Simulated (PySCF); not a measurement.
Rock-salt MgS: MP2 at its full settings (extrapolated in basis and k mesh, with an all-electron correction) and at cheaper ones, in a cell of 2 atoms. The GTH rows use GTH-PADE pseudopotentials, and a 4×4×4 k mesh where none is named.

```
level and setting                    lattice parameter a (Å)  bulk modulus B0 (GPa)
-----------------------------------  -----------------------  ---------------------
MP2 (PySCF)                                            5.179                   85.5
MP2/6-31G* (2×2×2 k mesh) (PySCF)                      5.205                   91.6
MP2/GTH-DZVP (PySCF)                                   5.136                   88.8
MP2/GTH-DZVP (2×2×2 k mesh) (PySCF)                    5.250                   80.4
MP2/GTH-SZV (PySCF)                                    5.333                   72.4
MP2/GTH-SZV (2×2×2 k mesh) (PySCF)                       ___                    ___
MP2/STO-3G (Γ point alone) (PySCF)                     5.178                    194
```

Problem. Estimate the withheld entries.

Solution. 
- MP2/GTH-SZV (2×2×2 k mesh) (PySCF), lattice parameter a (Å): 5.366
- MP2/GTH-SZV (2×2×2 k mesh) (PySCF), bulk modulus B0 (GPa): 75.4

Largest shifts from the full settings: lattice constant a +3.61 % (MP2/GTH-SZV (2×2×2 k mesh)), against a difference of -0.17 % of the full result from the reference 5.188 Å (measured, corrected for zero-point motion; as tabulated in Goldzak et al. (2022), arXiv:2208.04865); bulk modulus +127 % (MP2/STO-3G (Γ point alone)), against a difference of +5.6 % of the full result from the reference 81 GPa (measured, corrected for zero-point motion; as tabulated in Goldzak et al. (2022), arXiv:2208.04865).

The full settings aren't shown to be converged themselves.

Run with cheap settings on purpose, which may leave them unconverged: MP2/6-31G* (2×2×2 k mesh), MP2/GTH-DZVP, MP2/GTH-DZVP (2×2×2 k mesh), MP2/GTH-SZV, MP2/GTH-SZV (2×2×2 k mesh), MP2/STO-3G (Γ point alone).
